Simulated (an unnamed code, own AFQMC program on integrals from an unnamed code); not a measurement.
# BNH₂ (singlet): quantum Monte Carlo beside coupled cluster at distance B1–N2 = 3.763 Å, cc-pVDZ, part 2 of 2

unnamed code, Gaussian basis, and an in-house AFQMC program on its integrals; all values are calculated; cc-pVDZ, frozen cores.

## (12) UHF

in.yaml reads:

```yaml
crystal:
  periodic: [false, false, false]
  atoms:
    - {symbol: B, position_ang: [0.000000, 0.000000, 2.287978]}
    - {symbol: N, position_ang: [0.000000, 0.000000, -1.475022]}
    - {symbol: H, position_ang: [0.000000, 0.850874, -2.021516]}
    - {symbol: H, position_ang: [0.000000, -0.850874, -2.021516]}
basis:
  gaussian: {orbitals: cc-pVDZ}
magnetization: {spin_polarized: true, initial_magnetization: 0}
hamiltonian: {xc: hf}
output: {orbitals: {seedname: orbitals}}
```

Started as:

```sh
$ dft run in.yaml --threads 1 --pin off --events-out ev --progress --plain --max-ram 1382MiB
```

What it wrote, cut to the lines that bear on the results:

```text
Functional definition: HF
  name "HF"
  cite "Fock, Z. Phys. 61, 126 (1930) doi:10.1007/BF01340294"
  parent pbe
[...]
357 factors; integrals over basis functions are off by at most 1.2e-3 eV
[...]
mean field -2179.53203527 eV, -80.0963249565 hartree, gradient 4.4e-6 eV, S^2 1.016439; 10 other end points of the search recorded, 0 dependent functions left out
reference -2179.53203527 eV, -80.0963249565 hartree; 7, 7 occupied and 31, 31 virtual orbitals, 357 factors
Total energy: -2179.53203527 eV, -80.0963249565 hartree
```

It took 1.1 s on 1 thread of Arm Neoverse V1, shared host.

From the report: ⟨S²⟩ of the determinant 1.016 (pure singlet: 0.00). The determinant is far from a pure spin state, so its energy mixes those of several spin states (harmless only where they are near-degenerate, as at dissociation).

## (13) CCSD(T) on UHF

Edit in.yaml of step 12 so:

```diff
@@ -10,3 +10,2 @@
 magnetization: {spin_polarized: true, initial_magnetization: 0}
-hamiltonian: {xc: hf}
-output: {orbitals: {seedname: orbitals}}
+correlation: {method: ccsd_t, electrons: outside_noble_gas, hamiltonian_folder: ham}
```

The command is unchanged.

What it wrote, cut to the lines that bear on the results:

```text
Functional definition: HF
  name "HF"
  cite "Fock, Z. Phys. 61, 126 (1930) doi:10.1007/BF01340294"
  parent pbe
[...]
357 factors; integrals over basis functions are off by at most 1.2e-3 eV
[...]
mean field -2179.53203527 eV, -80.0963249565 hartree, gradient 2.1e-6 eV, S^2 1.016439; 24 other end points of the search recorded, 0 dependent functions left out
determinant -2179.53203527 eV, -80.0963249565 hartree, with singles and doubles -2185.53430654 eV, -80.3169043569 hartree
determinant -2179.52920274 eV, -80.0962208626 hartree, with singles and doubles -2185.53203792 eV, -80.3168209868 hartree
determinant -2179.39402378 eV, -80.0912531275 hartree, with singles and doubles -2185.40572627 eV, -80.3121791192 hartree
determinant -2177.71023373 eV, -80.0293749845 hartree, with singles and doubles -2183.71971398 eV, -80.2502193105 hartree
[...]
determinant -2179.52920274 eV, -80.0962208626 hartree, with singles and doubles -2185.53213312 eV, -80.3168244852 hartree
determinant -2179.39402378 eV, -80.0912531275 hartree, with singles and doubles -2185.40566970 eV, -80.3121770404 hartree
determinant -2174.33146760 eV, -79.9052076196 hartree, with singles and doubles -2184.48189093 eV, -80.2782287966 hartree
determinant -2174.60731324 eV, -79.9153447598 hartree, with singles and doubles -2183.66352211 eV, -80.2481542974 hartree
2 core orbitals not correlated: weight in the atoms' cores, before any rotation towards them, 1.000 or more for the frozen orbitals, at most 0.000 for the correlated occupied ones
reference -2179.53203527 eV, -80.0963249565 hartree; 5, 5 occupied and 31, 31 virtual orbitals, 357 factors
second order -4.88230755 eV of doubles, -0.00000000 eV of singles
cycle   1  -6.00236512 eV  change    5.1e-7 eV  update   3.2e-6
perturbative correction -0.09191344 eV, -0.0033777565 hartree
Total energy: -2185.62631383 eV, -80.3202855625 hartree
```

Wall time 11 s (1 thread of Arm Neoverse V1, shared host).

From the report: ⟨S²⟩ of the determinant 1.016 (pure singlet: 0.00); correlation -6.0943 eV; T1 0.009; largest double amplitude 0.13. The determinant is far from a pure spin state, so its energy mixes those of several spin states (harmless only where they are near-degenerate, as at dissociation).

This run also writes the integrals to the folder ham.

## (14) CCSDT(Q) on UHF

Edit in.yaml of step 13 so:

```diff
@@ -10,2 +10,2 @@
 magnetization: {spin_polarized: true, initial_magnetization: 0}
-correlation: {method: ccsd_t, electrons: outside_noble_gas, hamiltonian_folder: ham}
+correlation: {method: ccsdt_q, electrons: outside_noble_gas}
```

Launched as before.

What it wrote, cut to the lines that bear on the results:

```text
Functional definition: HF
  name "HF"
  cite "Fock, Z. Phys. 61, 126 (1930) doi:10.1007/BF01340294"
  parent pbe
[...]
668 factors; integrals over basis functions are off by at most 1.3e-7 eV
[...]
mean field -2179.53207597 eV, -80.0963264521 hartree, gradient 2.0e-6 eV, S^2 1.016439; 24 other end points of the search recorded, 0 dependent functions left out
determinant -2179.53207597 eV, -80.0963264521 hartree, with singles and doubles -2185.53433846 eV, -80.3169055299 hartree
determinant -2179.52925111 eV, -80.0962226403 hartree, with singles and doubles -2185.53207771 eV, -80.3168224491 hartree
determinant -2179.39408453 eV, -80.0912553601 hartree, with singles and doubles -2185.40577597 eV, -80.3121809456 hartree
determinant -2177.71026934 eV, -80.0293762932 hartree, with singles and doubles -2183.71974100 eV, -80.2502203032 hartree
[...]
determinant -2179.52925111 eV, -80.0962226403 hartree, with singles and doubles -2185.53217262 eV, -80.3168259369 hartree
determinant -2179.39408453 eV, -80.0912553601 hartree, with singles and doubles -2185.40571921 eV, -80.3121788598 hartree
determinant -2174.33152916 eV, -79.9052098818 hartree, with singles and doubles -2184.48187367 eV, -80.2782281624 hartree
determinant -2174.60737147 eV, -79.9153468998 hartree, with singles and doubles -2183.66355746 eV, -80.2481555962 hartree
2 core orbitals not correlated: weight in the atoms' cores, before any rotation towards them, 1.000 or more for the frozen orbitals, at most 0.000 for the correlated occupied ones
reference -2179.53207597 eV, -80.0963264521 hartree; 5, 5 occupied and 31, 31 virtual orbitals, 668 factors
second order -4.88231663 eV of doubles, -0.00000000 eV of singles
cycle   1  -5.61387825 eV  change   -7.3e-1 eV  update   7.4e-2
[...]
cycle  34  -6.11331744 eV  change   -1.8e-7 eV  update   1.1e-6
perturbative correction -0.00592883 eV, -0.0002178804 hartree
Total energy: -2185.65132224 eV, -80.3212046048 hartree
```

It took 30 s on 1 thread of Arm Neoverse V1, shared host.

From the report: ⟨S²⟩ of the determinant 1.016 (pure singlet: 0.00); correlation -6.1192 eV; T1 0.009; largest double amplitude 0.13. The determinant is far from a pure spin state, so its energy mixes those of several spin states (harmless only where they are near-degenerate, as at dissociation).

## (15) Phaseless AFQMC, CISD trial on UHF

It reads the integrals that the CCSD(T) run on this determinant wrote.

Started as:

```sh
$ afqmc ham --method phaseless --trial cisd --walkers 60 --populations 1 --least-time 40 --time-step 0.005 --steps-per-block 50 --equilibration-blocks 40 --max-blocks 300 --target-error 0.00076 --factor-cut 1e-05 --start spin_pure --seed 1753 --release-times 0.24,0.51,0.99,1.62,2.4 --release-step 0.03 --release-every 4 --taylor-order 6
```

What it wrote:

```text
orbitals 36  electrons 5 5  factors 244 of 357
reference energy -80.09632496 Eh
CCSD correlation -0.22058267 Eh in 14 cycles, weight of the determinant in the CISD state 0.8869
energy of the start -80.316502 Eh
 block  time / (1/Eh)  mean weight  energy / Eh
     1     0.250  1.0003  -80.314548
     2     0.500  1.0024  -80.315523
     3     0.750  0.9986  -80.317691
     4     1.000  0.9996  -80.315591
     5     1.250  0.9991  -80.316617
     6     1.500  0.9987  -80.316860
     7     1.750  0.9980  -80.316440
     8     2.000  1.0010  -80.319574
     9     2.250  0.9993  -80.318991
    10     2.500  0.9981  -80.328043
    11     2.750  0.9995  -80.323203
    16     4.000  1.0029  -80.320362
    21     5.250  0.9966  -80.320457
    26     6.500  1.0033  -80.320913
    31     7.750  0.9977  -80.325563
    36     9.000  0.9974  -80.324134
    41    10.250  1.0000  -80.322492
    46    11.500  0.9990  -80.326749
    51    12.750  1.0012  -80.322640
    56    14.000  0.9983  -80.332607
    61    15.250  1.0002  -80.320275
    66    16.500  0.9973  -80.326027
    71    17.750  0.9985  -80.321641
    76    19.000  1.0013  -80.315754
    81    20.250  0.9991  -80.320870
    86    21.500  1.0013  -80.317864
    91    22.750  1.0006  -80.317037
    96    24.000  0.9979  -80.322028
   101    25.250  1.0005  -80.321369
   106    26.500  0.9959  -80.319414
   111    27.750  0.9991  -80.319756
   116    29.000  1.0011  -80.318895
   121    30.250  1.0020  -80.325906
   126    31.500  1.0039  -80.320451
   131    32.750  1.0013  -80.318882
   136    34.000  1.0018  -80.318545
   141    35.250  0.9991  -80.320331
   146    36.500  0.9986  -80.321666
   151    37.750  0.9989  -80.318462
   156    39.000  1.0015  -80.315817
   161    40.250  1.0018  -80.321612
   166    41.500  0.9990  -80.322600
   171    42.750  0.9984  -80.325738
   176    44.000  1.0009  -80.321777
   181    45.250  0.9996  -80.320133
   186    46.500  0.9991  -80.318664
   191    47.750  0.9994  -80.320037
   196    49.000  1.0002  -80.322790
blocks merged  error / Eh  count
     1  0.000311  160
     2  0.000400  80
     4  0.000473  40
     8  0.000478  20
    16  0.000596  10
released: time / (1/Eh)  energy / Eh  error  mean overlap
  0.24  -80.320476  0.000454  1.0095
  0.51  -80.320961  0.000407  1.0111
  0.99  -80.321066  0.000365  1.0384
  1.62  -80.320940  0.000459  1.0618
  2.40  -80.322280  0.000607  1.0264
energy -80.320788 +/- 0.000478 Eh
```

Energy -2185.6400 ± 0.0130 eV. Caveats: constraint bias not in the error.

## (16) Phaseless AFQMC, single-determinant trial on UHF

It reads the integrals that the CCSD(T) run on this determinant wrote.

Started as:

```sh
$ afqmc ham --method phaseless --trial hf --walkers 120 --populations 1 --least-time 40 --time-step 0.005 --steps-per-block 20 --equilibration-blocks 160 --max-blocks 600 --target-error 0.00228 --factor-cut 1e-05 --start spin_pure --seed 9283 --taylor-order 6
```

What it wrote:

```text
orbitals 36  electrons 5 5  factors 244 of 357
reference energy -80.09632496 Eh
CCSD correlation -0.22058267 Eh in 14 cycles, weight of the determinant in the CISD state 0.8869
energy of the start -80.096650 Eh
 block  time / (1/Eh)  mean weight  energy / Eh
     1     0.100  1.0012  -80.144833
     2     0.200  1.0025  -80.184713
     3     0.300  1.0021  -80.217729
     4     0.400  1.0022  -80.241950
     5     0.500  1.0013  -80.260419
     6     0.600  0.9996  -80.251550
     7     0.700  1.0008  -80.252066
     8     0.800  1.0012  -80.263736
     9     0.900  1.0018  -80.273055
    10     1.000  1.0026  -80.269982
    15     1.500  1.0000  -80.307684
    29     2.900  1.0011  -80.310372
    43     4.300  1.0005  -80.325994
    57     5.700  1.0007  -80.319221
    71     7.100  1.0001  -80.324489
    85     8.500  1.0013  -80.335054
    99     9.900  0.9996  -80.315843
   113    11.300  1.0012  -80.305394
   127    12.700  0.9990  -80.357718
   141    14.100  1.0006  -80.304726
   155    15.500  0.9998  -80.311153
   169    16.900  1.0012  -80.291756
   183    18.300  0.9989  -80.320873
   197    19.700  0.9991  -80.317683
   211    21.100  0.9987  -80.312663
   225    22.500  1.0001  -80.323419
   239    23.900  0.9993  -80.282247
   253    25.300  0.9989  -80.305974
   267    26.700  0.9997  -80.313486
   281    28.100  0.9999  -80.321635
   295    29.500  1.0006  -80.320183
   309    30.900  0.9999  -80.287465
   323    32.300  1.0002  -80.306808
   337    33.700  0.9936  -80.326145
   351    35.100  1.0001  -80.327878
   365    36.500  0.9999  -80.309733
   379    37.900  0.9979  -80.314288
   393    39.300  1.0017  -80.276358
   407    40.700  1.0006  -80.287145
   421    42.100  1.0019  -80.298012
   435    43.500  1.0003  -80.308531
   449    44.900  0.9998  -80.337148
   463    46.300  0.9986  -80.375550
   477    47.700  1.0008  -80.312316
   491    49.100  1.0001  -80.305878
   505    50.500  1.0020  -80.314993
   519    51.900  0.9989  -80.368551
   533    53.300  1.0001  -80.304825
   547    54.700  0.9979  -80.332399
   561    56.100  1.0014  -80.308320
   575    57.500  1.0007  -80.294912
   589    58.900  1.0011  -80.325708
blocks merged  error / Eh  count
     1  0.000888  430
     2  0.001159  215
     4  0.001492  107
     8  0.001823  53
    16  0.002103  26
    32  0.002595  13
energy -80.312216 +/- 0.002103 Eh
```

Energy -2185.4067 ± 0.0572 eV. Caveats: constraint bias not in the error. The error still grows with block length (0.0496 to 0.0706 eV), so the bar may be too small.

## (17) All levels side by side

On the RHF determinant, counted from CCSDT(Q) (a yardstick, not exact):

```
                                                             level  energy (eV)  from CCSDT(Q) (kcal/mol)  statistical error (kcal/mol)
                                                                HF   -2174.6073                   +255.57                                       
                                                               MP2   -2183.6904                    +46.11                                       
                                                              CCSD   -2184.7057                    +22.69                                       
                                                           CCSD(T)   -2186.9639                    -29.38                                       
                                                          CCSDT(Q)   -2185.6898                      0.00                                       
               Phaseless AFQMC, CISD trial, step 0.005, 60 walkers   -2185.0825                    +14.00                          1.26
Phaseless AFQMC, single-determinant trial, step 0.005, 120 walkers   -2183.6110                    +47.94                          3.57
```

On the UHF determinant, counted from CCSDT(Q) (a yardstick, not exact):

```
                                                             level  energy (eV)  from CCSDT(Q) (kcal/mol)  statistical error (kcal/mol)
                                                                HF   -2179.5320                   +141.11                                       
                                                               MP2   -2184.4143                    +28.53                                       
                                                              CCSD   -2185.5344                     +2.70                                       
                                                           CCSD(T)   -2185.6263                     +0.58                                       
                                                          CCSDT(Q)   -2185.6513                      0.00                                       
               Phaseless AFQMC, CISD trial, step 0.005, 60 walkers   -2185.6400                     +0.26                          0.30
Phaseless AFQMC, single-determinant trial, step 0.005, 120 walkers   -2185.4067                     +5.64                          1.32
```

The functionals' totals stand on their own zeros and serve differences with other points: PBE -2188.051 eV; r2SCAN -2189.961 eV; PBE0 -2188.504 eV; B3LYP -2191.524 eV; wB97M-V -2190.269 eV; B2PLYP -2189.112 eV.

## (18) Summary of results

This closing draws on all 2 parts.

```
                                                      quantity                   value
                                  CCSD(T) on RHF from CCSDT(Q)         -29.38 kcal/mol
              Phaseless AFQMC, CISD trial on RHF from CCSDT(Q)  +14.00 ± 1.26 kcal/mol
Phaseless AFQMC, single-determinant trial on RHF from CCSDT(Q)  +47.94 ± 3.57 kcal/mol
                                  CCSD(T) on UHF from CCSDT(Q)          +0.58 kcal/mol
              Phaseless AFQMC, CISD trial on UHF from CCSDT(Q)   +0.26 ± 0.30 kcal/mol
Phaseless AFQMC, single-determinant trial on UHF from CCSDT(Q)   +5.64 ± 1.32 kcal/mol
```

What this shows: On RHF the phaseless walk with the CISD trial lies +14.00 kcal/mol from CCSDT(Q), 11 times its error bar. A single-determinant trial moves the result by +33.93 kcal/mol. On UHF the phaseless walk with the CISD trial lies +0.26 kcal/mol from CCSDT(Q), within three error bars. A single-determinant trial moves the result by +5.38 kcal/mol. Error bars are statistical and leave out the constraint, the time step and what remains of the start.
